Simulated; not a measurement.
# B2H2 (singlet): one geometry, many settings at scale of all distances = 1.304

What do other methods and options give for B2H2 (singlet) at this geometry, and how long do they take?

Computed with an electronic-structure code, Gaussian basis. Level: the settings change from run to run.

12 further runs of the same task are left out: 1 for a mislabelled method, 11 that didn't finish.

**1. What is computed**

The geometry derives from a PBE0/def2-TZVP stationary point (not a proven minimum). All distances are scaled together.

4 atoms, charge 0, spin multiplicity 1.

Atoms are counted from 1 here; the program's logs count them from 0.

No contacts short enough for the rule that draws bonds.

**2. CASCI(2,4)/6-31G**

The input, in.yaml:

```yaml
crystal:
  periodic: [false, false, false]
  atoms:
    - {symbol: B, position_ang: [0.000000, 0.000000, 0.981783]}
    - {symbol: B, position_ang: [0.000000, 0.000000, -1.316470]}
    - {symbol: H, position_ang: [0.000000, 1.335276, 1.794900]}
    - {symbol: H, position_ang: [0.000000, -1.335276, 1.794900]}
basis:
  gaussian: {orbitals: 6-31G}
correlation: {active_space: {window: {electrons: 2, orbitals: 4}, fixed_orbitals: true}}
scf: {lower_state_search: light}
```

Command:

```
dft run in.yaml --threads 1 --pin off --events-out ev --progress --plain --max-ram 2393MiB
```

Standard output:

```text
Functional definition: HF
  name "HF"
  cite "Fock, Z. Phys. 61, 126 (1930) doi:10.1007/BF01340294"
  parent pbe
  exchange = exact_x
  correlation = 0
316 factors; integrals over basis functions are off by at most 2.9e-4 eV
mean field evaluation 1: about -1365.3668 eV, gradient 1.1e1 eV
mean field evaluation 2: about -1365.3654 eV, gradient 1.1e1 eV
mean field evaluation 4: about -1366.6152 eV, gradient 1.5e0 eV
mean field evaluation 8: about -1366.6405 eV, gradient 5.0e-4 eV
mean field -1366.64049527 eV, -50.2231118590 hartree, gradient 2.7e-6 eV, S^2 0.000000; 0 other end points of the search recorded, 0 dependent functions left out
reference -1366.64049527 eV, -50.2231118590 hartree; 6, 6 occupied and 16, 16 virtual orbitals, 316 factors
state -1366.73354802 eV, -50.2265314846 hartree
Total energy: -1366.73354802 eV, -50.2265314846 hartree
```

Run time: 0.09 s. Hardware: 1 thread of Intel Xeon Platinum 8488C, shared host.

From the report: 6 determinants; active occupations 1.97, 0.01, 0.01, 0.00.

**3. MRCISD+Q(relaxed)(2,3)/6-31G**

in.yaml, as its differences from that of step 2:

```diff
@@ -9,3 +9,4 @@
   gaussian: {orbitals: 6-31G}
-correlation: {active_space: {window: {electrons: 2, orbitals: 4}, fixed_orbitals: true}}
-scf: {lower_state_search: light}
+correlation: {method: fic_mrcisd_q_relaxed, electrons: all, active_space: {window: {electrons: 2, orbitals: 3}}}
+accuracy: high
+scf: {lower_state_search: off}
```

Launched as before.

Standard output, shortened:

```text
Functional definition: HF
  name "HF"
  cite "Fock, Z. Phys. 61, 126 (1930) doi:10.1007/BF01340294"
  parent pbe
[...]
533 factors; integrals over basis functions are off by at most 3.3e-9 eV
[...]
mean field -1366.64048564 eV, -50.2231115052 hartree, gradient 3.2e-8 eV, S^2 0.000000; 0 other end points of the search recorded, 0 dependent functions left out
reference -1366.64048564 eV, -50.2231115052 hartree; 6, 6 occupied and 16, 16 virtual orbitals, 533 factors
state -1367.59575500 eV, -50.2582170065 hartree
contracted CI cycle   1: correlation 0.00000000 eV, 0.0000000000 hartree, residual 1.10e1 eV
contracted CI cycle   2: correlation -2.63275433 eV, -0.0967519372 hartree, residual 2.45e0 eV
contracted CI cycle   3: correlation -2.79387537 eV, -0.1026730261 hartree, residual 7.79e-1 eV
contracted CI cycle   4: correlation -2.80881412 eV, -0.1032220150 hartree, residual 2.74e-1 eV
[...]
contracted CI cycle  10: correlation -2.81197368 eV, -0.1033381266 hartree, residual 3.53e-3 eV
contracted CI cycle  11: correlation -2.81197408 eV, -0.1033381415 hartree, residual 1.79e-3 eV
contracted CI cycle  12: correlation -2.81197417 eV, -0.1033381446 hartree, residual 8.28e-4 eV
contracted CI cycle  13: correlation -2.81197418 eV, -0.1033381452 hartree, residual 3.28e-4 eV
contracted CI cycle  14: correlation -2.81197419 eV, -0.1033381453 hartree, residual 1.17e-4 eV
contracted CI cycle  15: correlation -2.81197419 eV, -0.1033381453 hartree, residual 4.45e-5 eV
contracted CI cycle  16: correlation -2.81197419 eV, -0.1033381453 hartree, residual 1.83e-5 eV
contracted CI cycle  17: correlation -2.81197419 eV, -0.1033381453 hartree, residual 8.50e-6 eV
state -1367.59575500 eV, -50.2582170065 hartree; corrected -1370.67274974 eV, -50.3712944776 hartree
Total energy: -1370.67274974 eV, -50.3712944776 hartree
Checks for a lower state left out: stability, starts, cluster_reference, orbital_swaps, neighbouring_geometries, increment
```

Run time: 0.57 s. Hardware: 1 thread of Intel Xeon Platinum 8488C, shared host.

From the report: 3 determinants; active occupations 1.88, 0.06, 0.06.

**4. BCCD on UHF/6-31G**

in.yaml, as its differences from that of step 3:

```diff
@@ -9,4 +9,3 @@
   gaussian: {orbitals: 6-31G}
-correlation: {method: fic_mrcisd_q_relaxed, electrons: all, active_space: {window: {electrons: 2, orbitals: 3}}}
-accuracy: high
-scf: {lower_state_search: off}
+magnetization: {spin_polarized: true, initial_magnetization: 0}
+correlation: {method: bccd, electrons: valence}
```

Same command.

Standard output, shortened:

```text
Functional definition: HF
  name "HF"
  cite "Fock, Z. Phys. 61, 126 (1930) doi:10.1007/BF01340294"
  parent pbe
[...]
316 factors; integrals over basis functions are off by at most 2.9e-4 eV
[...]
mean field -1366.80168254 eV, -50.2290353820 hartree, gradient 3.9e-6 eV, S^2 0.514430; 11 other end points of the search recorded, 0 dependent functions left out
determinant -1366.80168254 eV, -50.2290353820 hartree, with singles and doubles -1370.37922654 eV, -50.3605076990 hartree
determinant -1365.98781005 eV, -50.1991261197 hartree, with singles and doubles -1369.42781358 eV, -50.3255439177 hartree
determinant -1365.70732082 eV, -50.1888183303 hartree, with singles and doubles -1368.89993819 eV, -50.3061448549 hartree
determinant -1364.01498377 eV, -50.1266260909 hartree, with singles and doubles -1367.36248322 eV, -50.2496444269 hartree
2 core orbitals not correlated: weight in the atoms' cores, before any rotation towards them, 1.000 or more for the frozen orbitals, at most 0.000 for the correlated occupied ones
reference -1366.80168254 eV, -50.2290353820 hartree; 4, 4 occupied and 16, 16 virtual orbitals, 316 factors
second order -2.36691286 eV of doubles, -0.00000000 eV of singles
cycle   1  -3.64795381 eV  change   -7.0e-2 eV  update   2.4e-2
[...]
cycle  17  -3.67406950 eV  change    1.4e-6 eV  update   3.4e-6
Total energy: -1370.47575204 eV, -50.3640549457 hartree
```

It took 0.87 s on 1 thread of Intel Xeon Platinum 8488C, shared host.

From the report: ⟨S²⟩ of the determinant 0.514 (pure singlet: 0.00); correlation -3.6741 eV; largest double amplitude 0.10. The determinant is far from a pure spin state, so its energy mixes those of several spin states (harmless only where they are near-degenerate, as at dissociation).

**5. BCCD(T) on RHF/6-31G**

in.yaml, as its differences from that of step 4:

```diff
@@ -9,3 +9,3 @@
   gaussian: {orbitals: 6-31G}
-magnetization: {spin_polarized: true, initial_magnetization: 0}
-correlation: {method: bccd, electrons: valence}
+magnetization: {spin_polarized: false}
+correlation: {method: bccd_t, electrons: valence}
```

Launched as before.

Standard output, shortened:

```text
Functional definition: HF
  name "HF"
  cite "Fock, Z. Phys. 61, 126 (1930) doi:10.1007/BF01340294"
  parent pbe
[...]
316 factors; integrals over basis functions are off by at most 2.9e-4 eV
[...]
mean field -1366.64049527 eV, -50.2231118590 hartree, gradient 2.7e-6 eV, S^2 0.000000; 0 other end points of the search recorded, 0 dependent functions left out; unrestricted orbitals would lower it
[...]
2 core orbitals not correlated: weight in the atoms' cores, before any rotation towards them, 1.000 or more for the frozen orbitals, at most 0.000 for the correlated occupied ones
reference -1366.64049527 eV, -50.2231118590 hartree; 4, 4 occupied and 16, 16 virtual orbitals, 316 factors
second order -2.61540906 eV of doubles, -0.00000000 eV of singles
cycle   1  -3.32554913 eV  change   -7.1e-1 eV  update   9.4e-2
[...]
cycle  13  -3.83545499 eV  change   -3.4e-7 eV  update   2.7e-6
perturbative correction -0.10387060 eV, -0.0038171741 hartree
Total energy: -1370.57982086 eV, -50.3678794041 hartree
```

Wall time 0.24 s (1 thread of Intel Xeon Platinum 8488C, shared host).

From the report: correlation -3.9393 eV; largest double amplitude 0.10.

**6. BCCD(T) on RHF/6-31G**

in.yaml, as its differences from that of step 5:

```diff
@@ -10,2 +10,3 @@
 magnetization: {spin_polarized: false}
-correlation: {method: bccd_t, electrons: valence}
+correlation: {method: bccd_t, electrons: outside_noble_gas}
+accuracy: high
```

Launched as before.

Standard output, shortened:

```text
Functional definition: HF
  name "HF"
  cite "Fock, Z. Phys. 61, 126 (1930) doi:10.1007/BF01340294"
  parent pbe
[...]
533 factors; integrals over basis functions are off by at most 3.3e-9 eV
[...]
mean field -1366.64048564 eV, -50.2231115052 hartree, gradient 3.2e-8 eV, S^2 0.000000; 0 other end points of the search recorded, 0 dependent functions left out; unrestricted orbitals would lower it
2 core orbitals not correlated: weight in the atoms' cores, before any rotation towards them, 1.000 or more for the frozen orbitals, at most 0.000 for the correlated occupied ones
reference -1366.64048564 eV, -50.2231115052 hartree; 4, 4 occupied and 16, 16 virtual orbitals, 533 factors
second order -2.61544564 eV of doubles, -0.00000000 eV of singles
cycle   1  -3.32556239 eV  change   -7.1e-1 eV  update   9.4e-2
[...]
cycle  27  -3.83544932 eV  change   4.3e-10 eV  update  9.5e-10
perturbative correction -0.10386989 eV, -0.0038171482 hartree
Total energy: -1370.57980486 eV, -50.3678788161 hartree
```

Run time: 0.36 s. Hardware: 1 thread of Intel Xeon Platinum 8488C, shared host.

From the report: correlation -3.9393 eV; largest double amplitude 0.10.

**7. CCSD(T) on RHF/cc-pVDZ**

in.yaml, as its differences from that of step 6:

```diff
@@ -8,5 +8,4 @@
 basis:
-  gaussian: {orbitals: 6-31G}
+  gaussian: {orbitals: cc-pVDZ}
 magnetization: {spin_polarized: false}
-correlation: {method: bccd_t, electrons: outside_noble_gas}
-accuracy: high
+correlation: {method: ccsd_t, electrons: valence}
```

Launched as before.

Standard output, shortened:

```text
Functional definition: HF
  name "HF"
  cite "Fock, Z. Phys. 61, 126 (1930) doi:10.1007/BF01340294"
  parent pbe
[...]
354 factors; integrals over basis functions are off by at most 1.5e-3 eV
[...]
mean field -1367.31319314 eV, -50.2478330497 hartree, gradient 1.4e-6 eV, S^2 0.000000; 0 other end points of the search recorded, 0 dependent functions left out; unrestricted orbitals would lower it
[...]
2 core orbitals not correlated: weight in the atoms' cores, before any rotation towards them, 1.000 or more for the frozen orbitals, at most 0.000 for the correlated occupied ones
reference -1367.31319314 eV, -50.2478330497 hartree; 4, 4 occupied and 32, 32 virtual orbitals, 354 factors
second order -3.83614349 eV of doubles, -0.00000000 eV of singles
cycle   1  -4.66346621 eV  change   -8.3e-1 eV  update   9.1e-2
[...]
cycle  12  -5.16259876 eV  change    1.2e-6 eV  update   6.9e-6
perturbative correction -0.16017777 eV, -0.0058864244 hartree
Total energy: -1372.63596967 eV, -50.4434414791 hartree
```

Wall time 0.27 s (1 thread of Intel Xeon Platinum 8488C, shared host).

From the report: correlation -5.3228 eV; T1 0.016; largest double amplitude 0.08.

**8. CCSD/cc-pVTZ-DK**

in.yaml, as its differences from that of step 7:

```diff
@@ -8,4 +8,5 @@
 basis:
-  gaussian: {orbitals: cc-pVDZ}
+  gaussian: {orbitals: cc-pVTZ-DK}
 magnetization: {spin_polarized: false}
-correlation: {method: ccsd_t, electrons: valence}
+hamiltonian: {xc: {name: PBE0}}
+correlation: {method: ccsd, electrons: outside_noble_gas, diis_vectors: 12}
```

Same command.

Standard output, shortened:

```text
Functional definition: PBE0
  name "PBE0"
  cite "Adamo & Barone, J. Chem. Phys. 110, 6158 (1999) doi:10.1063/1.478522"
  cite "Perdew, Burke & Ernzerhof, Phys. Rev. Lett. 77, 3865 (1996) doi:10.1103/PhysRevLett.77.3865"
  parent pbe
[...]
509 factors; integrals over basis functions are off by at most 8.9e-4 eV
[...]
mean field -1375.19011970 eV, -50.5373047617 hartree, gradient 1.8e-6 eV, S^2 0.000000; 0 other end points of the search recorded, 0 dependent functions left out; unrestricted orbitals would lower it
2 core orbitals not correlated: weight in the atoms' cores, before any rotation towards them, 1.000 or more for the frozen orbitals, at most 0.000 for the correlated occupied ones
reference -1367.60239057 eV, -50.2584608591 hartree; 4, 4 occupied and 82, 82 virtual orbitals, 509 factors
second order -4.75021316 eV of doubles, -0.16730122 eV of singles
cycle   1  -5.50756739 eV  change   -6.0e-1 eV  update   8.6e-2
[...]
cycle  12  -5.95717354 eV  change   -9.8e-6 eV  update   6.0e-6
Total energy: -1373.55956410 eV, -50.4773829486 hartree
Relativity: scalar
```

Wall time 1.6 s (1 thread of Intel Xeon Platinum 8488C, shared host).

From the report: correlation -5.9572 eV; T1 0.014; largest double amplitude 0.07. The orbitals are Kohn-Sham ones, so correlation energy and T1 don't compare with those on Hartree-Fock orbitals.

**9. BCCD on RHF/cc-pVDZ**

in.yaml, as its differences from that of step 8:

```diff
@@ -8,5 +8,4 @@
 basis:
-  gaussian: {orbitals: cc-pVTZ-DK}
+  gaussian: {orbitals: cc-pVDZ}
 magnetization: {spin_polarized: false}
-hamiltonian: {xc: {name: PBE0}}
-correlation: {method: ccsd, electrons: outside_noble_gas, diis_vectors: 12}
+correlation: {method: bccd, electrons: outside_noble_gas}
```

Same command.

Standard output, shortened:

```text
Functional definition: HF
  name "HF"
  cite "Fock, Z. Phys. 61, 126 (1930) doi:10.1007/BF01340294"
  parent pbe
[...]
354 factors; integrals over basis functions are off by at most 1.5e-3 eV
[...]
mean field -1367.31319314 eV, -50.2478330497 hartree, gradient 1.4e-6 eV, S^2 0.000000; 0 other end points of the search recorded, 0 dependent functions left out; unrestricted orbitals would lower it
[...]
2 core orbitals not correlated: weight in the atoms' cores, before any rotation towards them, 1.000 or more for the frozen orbitals, at most 0.000 for the correlated occupied ones
reference -1367.31319314 eV, -50.2478330497 hartree; 4, 4 occupied and 32, 32 virtual orbitals, 354 factors
second order -3.83614349 eV of doubles, -0.00000000 eV of singles
cycle   1  -4.67490565 eV  change   -8.4e-1 eV  update   9.1e-2
[...]
cycle  12  -5.15497109 eV  change   -4.6e-6 eV  update   7.3e-6
Total energy: -1372.46816423 eV, -50.4372747432 hartree
```

Run time: 0.33 s. Hardware: 1 thread of Intel Xeon Platinum 8488C, shared host.

From the report: correlation -5.1550 eV; largest double amplitude 0.08.

**10. CCSD on RHF/cc-pVTZ**

in.yaml, as its differences from that of step 9:

```diff
@@ -8,4 +8,4 @@
 basis:
-  gaussian: {orbitals: cc-pVDZ}
+  gaussian: {orbitals: cc-pVTZ}
 magnetization: {spin_polarized: false}
-correlation: {method: bccd, electrons: outside_noble_gas}
+correlation: {method: ccsd, electrons: outside_noble_gas}
```

Same command.

Standard output, shortened:

```text
Functional definition: HF
  name "HF"
  cite "Fock, Z. Phys. 61, 126 (1930) doi:10.1007/BF01340294"
  parent pbe
[...]
509 factors; integrals over basis functions are off by at most 8.9e-4 eV
[...]
mean field -1367.48464974 eV, -50.2541339634 hartree, gradient 4.2e-6 eV, S^2 0.000000; 0 other end points of the search recorded, 0 dependent functions left out; unrestricted orbitals would lower it
[...]
2 core orbitals not correlated: weight in the atoms' cores, before any rotation towards them, 1.000 or more for the frozen orbitals, at most 0.000 for the correlated occupied ones
reference -1367.48464974 eV, -50.2541339634 hartree; 4, 4 occupied and 82, 82 virtual orbitals, 509 factors
second order -4.54205519 eV of doubles, -0.00000000 eV of singles
cycle   1  -5.27342966 eV  change   -7.3e-1 eV  update   8.8e-2
[...]
cycle  12  -5.75633944 eV  change   -1.4e-6 eV  update   8.8e-6
Total energy: -1373.24098918 eV, -50.4656755361 hartree
```

Wall time 1.3 s (1 thread of Intel Xeon Platinum 8488C, shared host).

From the report: correlation -5.7563 eV; T1 0.016; largest double amplitude 0.07.

**11. The runs in one table**

Where basis and cores are those of an earlier FCI/6-31G run (-1370.6176 eV), and the state is the same kind, the miss against it is given.

```tsv
level	correlated	functions	energy (eV)	from FCI (meV)	time
CASCI(2,4)/6-31G		22	-1366.7335	3884.0	0.09 s
MRCISD+Q(relaxed)(2,3)/6-31G	all	22	-1370.6727		0.57 s
BCCD on UHF/6-31G	valence	22	-1370.4758	141.8	0.87 s
BCCD(T) on RHF/6-31G	valence	22	-1370.5798	37.7	0.24 s
BCCD(T) on RHF/6-31G	outside noble gas	22	-1370.5798	37.8	0.36 s
CCSD(T) on RHF/cc-pVDZ	valence	38	-1372.6360		0.27 s
CCSD/cc-pVTZ-DK (on PBE0 orbitals)	outside noble gas	88	-1373.5596		1.6 s
BCCD on RHF/cc-pVDZ	outside noble gas	38	-1372.4682		0.33 s
CCSD on RHF/cc-pVTZ	outside noble gas	88	-1373.2410		1.3 s
```

**12. Outcome**

| quantity | value |
| --- | --- |
| runs | 9 |
| quickest | CASCI(2,4)/6-31G, 0.09 s |
| slowest | CCSD/cc-pVTZ-DK (on PBE0 orbitals), 1.6 s |

**Reading.** Total energies in different bases, with other cores or another treatment of relativity can't be set against each other. CCSD/cc-pVTZ-DK (on PBE0 orbitals) took 18 times as long as CASCI(2,4)/6-31G; the jobs differ in more than the method. Among the correlated runs with a miss given, it spans +38 to +142 meV. Hartree-Fock, CASSCF and CASCI lack dynamic correlation by design.
